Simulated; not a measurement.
How well does each level of theory give the high-frequency dielectric constant of fluorite CdF2?

Reference value: 2.4 (measured, 300 K, no zero-point or thermal correction; as tabulated in Rakita et al. (2019), arXiv:1907.03971).

| level (code) | value | cell (Å³/atom) | difference (%) |
|---|---|---|---|
| LDA | 2.93 | 12.39 | +22 |
| PBE | 2.86 | 13.72 | +19.2 |
| PBEsol | 2.91 | 13.00 | +21 |
| r²SCAN | 2.65 | 13.03 | +10.4 |

Of these levels r²SCAN (+10.4 %) comes nearest. Farthest off: LDA (+22 %), PBEsol (+21 %). Within 20 %: PBE, r²SCAN. All 4 levels lie above the reference.

The measured value isn't corrected to a static lattice, so vibrations enter the comparison.  Each level is taken at its own relaxed cell. Cutoffs differ between the levels. The program's density-functional and Hartree–Fock values are scalar-relativistic unless marked +SOC, with PAW data made under PBE.

Differences are worked out from the printed values.

The program is a quantum-chemistry and plane-wave code.
